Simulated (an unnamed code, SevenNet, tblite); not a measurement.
## Equilibrium lattice constant a of zinc-blende CuI: levels of theory against measurement

Reference value: 6.053 ± 0.003 Å (measured, temperature not stated, no zero-point or thermal correction, sources range from 6.044 to 6.054; as tabulated in arXiv:2305.18931).

```
level (code)           value (Å)  difference (%)
---------------------  ---------  --------------
SevenNet-0 (SevenNet)      6.054           +0.02
LDA (unnamed code)               5.862           -3.16
PBE (unnamed code)               6.079           +0.43
PBEsol (unnamed code)            5.939           -1.88
PBEsol+SOC (unnamed code)        5.942           -1.83
PBE-D3(BJ) (unnamed code)        5.971           -1.35
rVV10 (unnamed code)             6.089           +0.59
r²SCAN (unnamed code)            6.023           -0.50
r²SCAN+SOC (unnamed code)        6.025           -0.46
HSE06 (unnamed code)             6.094           +0.68
```

The reference's temperature isn't stated, so close values are not ranked against it. Off by more than 1.25 % (a bound picked here): LDA (-3.16 %), PBEsol (-1.88 %), PBEsol+SOC (-1.83 %), PBE-D3(BJ) (-1.35 %).

The measured value isn't corrected to a static lattice, so vibrations enter the comparison. A static lattice is as a rule a little smaller than the measured one. Cutoffs and k meshes differ between the levels. The unnamed code's density-functional and Hartree–Fock values are scalar-relativistic unless marked +SOC, with PAW data made under PBE.

Machine-learned potentials (SevenNet-0) are trained on DFT data, which may include these solids.

Differences are worked out from the printed values.

The unnamed code is an electronic-structure program.
